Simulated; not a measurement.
**Data sheet: Bi₂Se₃ (DFT)**

Bi₂Se₃:
```xyz
5
Lattice="2.0723 1.1964 9.4776 -2.0723 1.1964 9.4776 0.0000 -2.3929 9.4776" Properties=species:S:1:pos:R:3 pbc="T T T"
Bi     0.0000     0.0000    11.3987
Bi     0.0000     0.0000    17.0339
Se     0.0000     0.0000     0.0000
Se     0.0000     0.0000     5.9842
Se     0.0000     0.0000    22.4485
```

Space group R-3m (No. 166); conventional cell a = b = 4.1446 Å, c = 28.4327 Å, α = β = 90.00°, γ = 120.00°.

Method: PBE+D3(BJ) (plane waves, PAW). Structure relaxed to zero pressure with the same functional. Other levels are named where they apply.

### Cell and energy

```yaml
volume_per_atom: 28.20 Å³
density: 7.71 g/cm³
Formation energy from the elements (no fitted shifts): -0.40 eV/atom
```

### Electronic structure

```yaml
band_gap: 0.16 eV (direct)
valence_band_maximum: at Γ
conduction_band_minimum: at Γ
electron_effective_mass: 0.094 mₑ (isotropic)
hole_effective_mass: 0.092, 0.13, 0.13 mₑ (principal values)
```

### Mechanics

```yaml
Bulk modulus (Birch–Murnaghan fit): 355 kbar
Pressure derivative B′: 12.1
```

Measured values beside these (the calculation is for a static lattice, so differences also hold thermal and zero-point effects unless the basis says static lattice):

```tsv
quantity	measured	PBE+D3(BJ)	basis and source
gap (eV)	0.30	0.16 (no spin–orbit coupling)	temperature not stated; as given in Sudong Park, Byungki Ryu, Journal of the Korean Physical Society (2016), arXiv:1610.06451
a (Å)	4.143	4.145	temperature not stated; as given in Xin Luo, Michael B. Sullivan, Su Ying Quek, Physical Review B (2012), arXiv:1308.1523
c (Å)	28.636	28.433	temperature not stated; as given in Xin Luo, Michael B. Sullivan, Su Ying Quek, Physical Review B (2012), arXiv:1308.1523
ΔH_f (eV/atom)	-0.29	-0.40	room temperature; 298 K; as given in Amanda Wang, Ryan Kingsbury, Matthew McDermott et al., Scientific Reports (2021), doi:10.1038/s41598-021-94550-5
```

Symmetry was held in the PBE+D3(BJ) relaxation. The references are the lowest solids computed at this level, not always the standard phases. Spin–orbit coupling is left out wherever it is not named.

Potentials: the earlier of the program's two PAW sets.
